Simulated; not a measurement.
In DFT-LDA with PAW potentials, SiC in the wurtzite structure (P6_3mc) relaxes to a = 3.056 Å, c = 5.016 Å. Si has 4 nearest neighbours from 1.87 Å (tetrahedral); C has 4 nearest neighbours from 1.87 Å (tetrahedral). Against the elements it lies at -0.28 eV/atom, with no fitted shifts.

The Kohn–Sham gap is 2.13 eV (indirect). The valence maximum lies at Γ and the conduction minimum at K (2 equivalent valleys). Electrons at the band edge weigh 0.26, 0.43, 0.43 mₑ (principal values).

An equation-of-state fit gives a bulk modulus of 230 GPa. The relaxed-ion elastic constants in GPa are C11 = 521, C12 = 115, C13 = 59.4, C33 = 564, C44 = 155. The elastic constants imply a Debye temperature near 1150 K. Perturbation theory gives ε∞ = 6.89 (xx = yy), 7.24 (zz). Letting the ions move raises it to ε0 = 10.2 (xx = yy), 11.3 (zz). Born charges are Si +2.76, C -2.76 e. The phonon dispersion is stable (no imaginary branch). Without the LO–TO term the highest mode at Γ lies at 841 cm⁻¹.

Measured, for comparison: gap (eV) 3.33 [temperature not stated; as given in Daiki Deguchi, Kazunori Sato, Hiori Kino et al., Japanese Journal of Applied Physics (2016), arXiv:1512.06930] against 2.13; a (Å) 3.076 [room temperature; as given in Beate Paulus, Fa-Jian Shi, Hermann Stoll, Journal of Physics Condensed Matter (1997), arXiv:cond-mat/9701136] against 3.056; c (Å) 5.048 [room temperature; as given in Beate Paulus, Fa-Jian Shi, Hermann Stoll, Journal of Physics Condensed Matter (1997), arXiv:cond-mat/9701136] against 5.016. The calculation is for a static lattice.

The LDA relaxation kept the symmetry of its start. The references are the lowest solids computed at this level, not always the standard phases.

Potentials: the later of the program's two PAW sets.
